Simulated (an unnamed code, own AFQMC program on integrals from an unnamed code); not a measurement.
# CH₃Al (singlet): quantum Monte Carlo beside coupled cluster at scale of all distances = 1.974, cc-pVDZ, part 2 of 2

unnamed code, Gaussian basis, and an in-house AFQMC program on its integrals; all values are calculated; cc-pVDZ, frozen cores.

### Step 13. CCSD(T) on UHF

File in.yaml:

```yaml
crystal:
  periodic: [false, false, false]
  atoms:
    - {symbol: Al, position_ang: [-0.045201, 0.000001, 1.154687]}
    - {symbol: C, position_ang: [0.088942, -0.000001, -2.360407]}
    - {symbol: H, position_ang: [0.317061, 0.000002, 4.238103]}
    - {symbol: H, position_ang: [-0.083455, 1.801289, -3.510558]}
    - {symbol: H, position_ang: [-0.083455, -1.801293, -3.510556]}
basis:
  gaussian: {orbitals: cc-pVDZ}
magnetization: {spin_polarized: true, initial_magnetization: 0}
correlation: {method: ccsd_t, electrons: outside_noble_gas, hamiltonian_folder: ham}
```

Run with:

```sh
$ dft run in.yaml --threads 1 --pin off --events-out ev --progress --plain --max-ram 1382MiB
```

Standard output (excerpt; [...] marks lines left out):

```text
Functional definition: HF
  name "HF"
  cite "Fock, Z. Phys. 61, 126 (1930) doi:10.1007/BF01340294"
  parent pbe
[...]
441 factors; integrals over basis functions are off by at most 1.3e-3 eV
[...]
mean field -7648.47986207 eV, -281.0764506051 hartree, gradient 3.2e-6 eV, S^2 2.657544; 34 other end points of the search recorded, 0 dependent functions left out
determinant -7648.47986207 eV, -281.0764506051 hartree, with singles and doubles -7652.56418469 eV, -281.2265466929 hartree
determinant -7648.28553759 eV, -281.0693093124 hartree, with singles and doubles -7652.41563355 eV, -281.2210875395 hartree
determinant -7648.13150426 eV, -281.0636486920 hartree, with singles and doubles -7652.08134143 eV, -281.2088025307 hartree
determinant -7648.12564460 eV, -281.0634333535 hartree, with singles and doubles -7651.82228151 eV, -281.1992822541 hartree
[...]
determinant -7647.77929665 eV, -281.0507053008 hartree, with singles and doubles -7652.59476504 eV, -281.2276705003 hartree
determinant -7647.52270508 eV, -281.0412757344 hartree, with singles and doubles -7652.70500780 eV, -281.2317218470 hartree
[...]
6 core orbitals not correlated: weight in the atoms' cores, before any rotation towards them, 1.000 or more for the frozen orbitals, at most 0.000 for the correlated occupied ones
reference -7647.52270508 eV, -281.0412757348 hartree; 5, 5 occupied and 36, 36 virtual orbitals, 441 factors
second order -3.19882491 eV of doubles, -0.00000000 eV of singles
cycle   1  -5.18236032 eV  change   -5.8e-5 eV  update   8.0e-5
[...]
cycle   5  -5.18229917 eV  change    6.3e-6 eV  update   1.1e-5
perturbative correction -0.30718753 eV, -0.0112889336 hartree
WARN: the results are in doubt because among natural orbitals full CI differs from the method by -0.126 eV
Total energy: -7653.01219178 eV, -281.2430106500 hartree
In doubt: among natural orbitals full CI differs from the method by -0.126 eV
```

Wall time 16 s (1 thread of Intel Xeon 6975P-C (Granite Rapids), shared host).

From the report: ⟨S²⟩ of the determinant 1.743 (pure singlet: 0.00); correlation -5.4895 eV; T1 0.124; largest double amplitude 0.20. The determinant is far from a pure spin state, so its energy mixes those of several spin states (harmless only where they are near-degenerate, as at dissociation). The program marks this result as in doubt; its last lines say why.

This run also writes the integrals to the folder ham.

### Step 14. CCSDT(Q) on UHF

in.yaml, as its differences from that of step 13:

```diff
@@ -11,2 +11,2 @@
 magnetization: {spin_polarized: true, initial_magnetization: 0}
-correlation: {method: ccsd_t, electrons: outside_noble_gas, hamiltonian_folder: ham}
+correlation: {method: ccsdt_q, electrons: outside_noble_gas}
```

Same command.

Standard output (excerpt; [...] marks lines left out):

```text
Functional definition: HF
  name "HF"
  cite "Fock, Z. Phys. 61, 126 (1930) doi:10.1007/BF01340294"
  parent pbe
[...]
843 factors; integrals over basis functions are off by at most 1.6e-7 eV
[...]
mean field -7648.47991589 eV, -281.0764525832 hartree, gradient 2.7e-6 eV, S^2 2.657545; 43 other end points of the search recorded, 0 dependent functions left out
determinant -7648.47991589 eV, -281.0764525832 hartree, with singles and doubles -7652.56425208 eV, -281.2265491696 hartree
determinant -7648.28558423 eV, -281.0693110262 hartree, with singles and doubles -7652.41568525 eV, -281.2210894392 hartree
determinant -7648.13155895 eV, -281.0636507018 hartree, with singles and doubles -7652.08140137 eV, -281.2088047331 hartree
determinant -7648.12578473 eV, -281.0634385031 hartree, with singles and doubles -7651.82242974 eV, -281.1992877014 hartree
[...]
determinant -7647.77939707 eV, -281.0507089911 hartree, with singles and doubles -7652.59482194 eV, -281.2276725913 hartree
determinant -7647.52272453 eV, -281.0412764494 hartree, with singles and doubles -7652.70506658 eV, -281.2317240072 hartree
6 core orbitals not correlated: weight in the atoms' cores, before any rotation towards them, 1.000 or more for the frozen orbitals, at most 0.000 for the correlated occupied ones
reference -7647.52272454 eV, -281.0412764497 hartree; 5, 5 occupied and 36, 36 virtual orbitals, 843 factors
second order -3.19890707 eV of doubles, -0.00000000 eV of singles
cycle   1  -4.04481569 eV  change   -8.5e-1 eV  update   1.4e-1
[...]
cycle  22  -5.71628014 eV  change    3.5e-7 eV  update   2.2e-7
perturbative correction -0.06276282 eV, -0.0023064911 hartree
WARN: the results are in doubt because among natural orbitals full CI differs from the method by -0.083 eV
Total energy: -7653.30176750 eV, -281.2536523613 hartree
In doubt: among natural orbitals full CI differs from the method by -0.083 eV
```

Wall time 88 s (1 thread of Intel Xeon 6975P-C (Granite Rapids), shared host); peak memory 0.54 GiB.

From the report: ⟨S²⟩ of the determinant 1.743 (pure singlet: 0.00); correlation -5.7790 eV; T1 0.143; largest double amplitude 0.28. The determinant is far from a pure spin state, so its energy mixes those of several spin states (harmless only where they are near-degenerate, as at dissociation). The program marks this result as in doubt; its last lines say why.

### Step 15. Phaseless AFQMC, CISD trial on UHF

It reads the integrals that the CCSD(T) run on this determinant wrote.

Run with:

```sh
$ afqmc ham --method phaseless --trial cisd --walkers 60 --populations 1 --least-time 40 --time-step 0.005 --steps-per-block 50 --equilibration-blocks 40 --max-blocks 300 --target-error 0.00076 --factor-cut 1e-05 --start spin_pure --seed 2830 --release-times 0.24,0.51,0.99,1.62,2.4 --release-step 0.03 --release-every 4 --taylor-order 6
```

Standard output:

```text
orbitals 41  electrons 5 5  factors 255 of 441
reference energy -281.04127573 Eh
CCSD correlation -0.19044534 Eh in 53 cycles, weight of the determinant in the CISD state 0.5499
energy of the start -281.154680 Eh
 block  time / (1/Eh)  mean weight  energy / Eh
     1     0.250  0.9996  -281.175914
     2     0.500  1.0001  -281.192569
     3     0.750  0.9981  -281.202455
     4     1.000  1.0013  -281.206566
     5     1.250  0.9981  -281.209318
     6     1.500  0.9992  -281.218728
     7     1.750  1.0021  -281.218541
     8     2.000  0.9998  -281.228375
     9     2.250  0.9990  -281.237604
    10     2.500  1.0006  -281.227959
    17     4.250  0.9995  -281.242595
    25     6.250  1.0016  -281.247893
    33     8.250  1.0012  -281.250682
    41    10.250  1.0010  -281.233547
    49    12.250  1.0017  -281.243642
    57    14.250  0.9975  -281.241503
    65    16.250  0.9997  -281.238614
    73    18.250  1.0001  -281.244062
    81    20.250  1.0036  -281.240846
    89    22.250  0.9997  -281.251107
    97    24.250  0.9991  -281.250937
   105    26.250  0.9990  -281.247012
   113    28.250  0.9997  -281.240177
   121    30.250  1.0007  -281.257551
   129    32.250  1.0012  -281.236336
   137    34.250  0.9984  -281.237579
   145    36.250  0.9992  -281.249598
   153    38.250  0.9996  -281.248156
   161    40.250  1.0010  -281.270975
   169    42.250  1.0005  -281.241742
   177    44.250  1.0018  -281.252590
   185    46.250  1.0008  -281.240001
   193    48.250  1.0045  -281.234576
   201    50.250  0.9979  -281.236833
   209    52.250  1.0008  -281.263788
   217    54.250  0.9988  -281.236096
   225    56.250  1.0002  -281.232837
   233    58.250  0.9989  -281.255859
   241    60.250  1.0005  -281.225336
   249    62.250  1.0018  -281.234110
   257    64.250  1.0018  -281.230136
   265    66.250  1.0011  -281.235885
   273    68.250  0.9996  -281.274546
   281    70.250  0.9990  -281.259671
   289    72.250  1.0024  -281.251418
   297    74.250  0.9997  -281.251260
   305    76.250  0.9984  -281.241054
   313    78.250  0.9984  -281.254332
   321    80.250  1.0005  -281.236537
   329    82.250  1.0010  -281.238815
   337    84.250  1.0016  -281.240931
blocks merged  error / Eh  count
     1  0.000725  300
     2  0.000919  150
     4  0.001150  75
     8  0.001250  37
    16  0.001442  18
    32  0.001498  9
released: time / (1/Eh)  energy / Eh  error  mean overlap
  0.24  -281.249319  0.001784  0.9870
  0.51  -281.249558  0.002602  0.9900
  0.99  -281.251028  0.003465  0.9944
  1.62  -281.253231  0.003137  1.0148
  2.40  -281.256228  0.005237  1.0057
energy -281.246559 +/- 0.001442 Eh
```

Hardware: 1 thread of Intel Xeon 6975P-C (Granite Rapids), shared host.

Energy -7653.1088 ± 0.0392 eV. Caveats: constraint bias not in the error; error above the target; large difference.

### Step 16. Phaseless AFQMC, single-determinant trial on UHF

It reads the integrals that the CCSD(T) run on this determinant wrote.

Run with:

```sh
$ afqmc ham --method phaseless --trial hf --walkers 120 --populations 1 --least-time 40 --time-step 0.005 --steps-per-block 20 --equilibration-blocks 160 --max-blocks 600 --target-error 0.00228 --factor-cut 1e-05 --start spin_pure --seed 3601 --taylor-order 6
```

Standard output:

```text
orbitals 41  electrons 5 5  factors 255 of 441
reference energy -281.04127573 Eh
CCSD correlation -0.19044534 Eh in 53 cycles, weight of the determinant in the CISD state 0.5499
energy of the start -281.060142 Eh
 block  time / (1/Eh)  mean weight  energy / Eh
     1     0.100  1.0019  -281.087109
     2     0.200  1.0001  -281.101504
     3     0.300  1.0010  -281.121415
     4     0.400  1.0017  -281.136110
     5     0.500  1.0005  -281.149915
     6     0.600  1.0008  -281.162569
     7     0.700  1.0012  -281.167804
     8     0.800  0.9996  -281.178047
     9     0.900  1.0006  -281.183428
    10     1.000  1.0003  -281.191248
    15     1.500  1.0001  -281.199192
    29     2.900  0.9997  -281.215493
    43     4.300  0.9995  -281.225608
    57     5.700  0.9994  -281.237030
    71     7.100  1.0004  -281.216390
    85     8.500  0.9996  -281.228567
    99     9.900  1.0008  -281.247735
   113    11.300  0.9987  -281.254263
   127    12.700  1.0013  -281.247976
   141    14.100  0.9987  -281.223700
   155    15.500  1.0011  -281.228263
   169    16.900  1.0008  -281.245718
   183    18.300  1.0018  -281.257262
   197    19.700  1.0004  -281.264083
   211    21.100  0.9980  -281.220557
   225    22.500  0.9996  -281.229885
   239    23.900  1.0016  -281.220718
   253    25.300  0.9999  -281.248607
   267    26.700  1.0011  -281.239043
   281    28.100  1.0008  -281.254155
   295    29.500  1.0007  -281.225843
   309    30.900  1.0017  -281.245340
   323    32.300  1.0004  -281.218750
   337    33.700  0.9988  -281.229862
   351    35.100  1.0005  -281.228347
   365    36.500  0.9981  -281.230508
   379    37.900  1.0009  -281.252547
   393    39.300  0.9999  -281.233413
   407    40.700  0.9989  -281.232336
   421    42.100  1.0015  -281.252996
   435    43.500  0.9991  -281.243062
   449    44.900  1.0003  -281.250610
   463    46.300  0.9990  -281.263159
   477    47.700  1.0012  -281.236983
   491    49.100  1.0004  -281.233869
   505    50.500  1.0023  -281.266440
   519    51.900  1.0006  -281.225157
   533    53.300  1.0009  -281.260834
   547    54.700  1.0010  -281.252583
blocks merged  error / Eh  count
     1  0.000862  400
     2  0.001059  200
     4  0.001312  100
     8  0.001598  50
    16  0.002003  25
    32  0.002338  12
energy -281.241946 +/- 0.002003 Eh
```

Hardware: 1 thread of Intel Xeon 6975P-C (Granite Rapids), shared host.

Energy -7652.9832 ± 0.0545 eV. The run doesn't count as converged. Caveats: constraint bias not in the error; error not settled; halves of the run differ; large difference.

### Step 17. All levels side by side

On the RHF determinant, counted from CCSDT(Q) (a yardstick, not exact):

```csv
level,energy (eV),from CCSDT(Q) (kJ/mol),statistical error (kJ/mol)
HF,-7644.1034,+895.9,
MP2,-7650.1385,+313.6,
CCSD,-7652.7462,+61.9,
CCSD(T),-7653.3033,+8.2,
CCSDT(Q),-7653.3882,0.0,
"Phaseless AFQMC, CISD trial, step 0.005, 60 walkers",-7652.8667,+50.3,4.4
"Phaseless AFQMC, single-determinant trial, step 0.005, 120 walkers",-7652.2697,+107.9,14.2
```

On the UHF determinant, counted from CCSDT(Q) (a yardstick, not exact):

```csv
level,energy (eV),from CCSDT(Q) (kJ/mol),statistical error (kJ/mol)
HF,-7647.5227,+557.6,
MP2,-7650.7215,+249.0,
CCSD,-7652.7050,+57.6,
CCSD(T),-7653.0122,+27.9,
CCSDT(Q),-7653.3018,0.0,
"Phaseless AFQMC, CISD trial, step 0.005, 60 walkers",-7653.1088,+18.6,3.8
```

The functionals' totals stand on their own zeros and serve differences with other points: PBE -7663.233 eV; r2SCAN -7666.911 eV; PBE0 -7663.501 eV; B3LYP -7669.163 eV; wB97M-V -7666.498 eV; B2PLYP -7663.433 eV.

### Step 18. Summary of results

The summary covers parts 1 to 2.

```
                                                      quantity                 value
                                  CCSD(T) on RHF from CCSDT(Q)           +8.2 kJ/mol
              Phaseless AFQMC, CISD trial on RHF from CCSDT(Q)    +50.3 ± 4.4 kJ/mol
Phaseless AFQMC, single-determinant trial on RHF from CCSDT(Q)  +107.9 ± 14.2 kJ/mol
                                  CCSD(T) on UHF from CCSDT(Q)          +27.9 kJ/mol
              Phaseless AFQMC, CISD trial on UHF from CCSDT(Q)    +18.6 ± 3.8 kJ/mol
```

What this shows: On RHF the phaseless walk with the CISD trial lies +50.3 kJ/mol from CCSDT(Q), 11 times its error bar. A single-determinant trial moves the result by +57.6 kJ/mol. On UHF the phaseless walk with the CISD trial lies +18.6 kJ/mol from CCSDT(Q), 5 times its error bar. Error bars are statistical and leave out the constraint, the time step and what remains of the start.
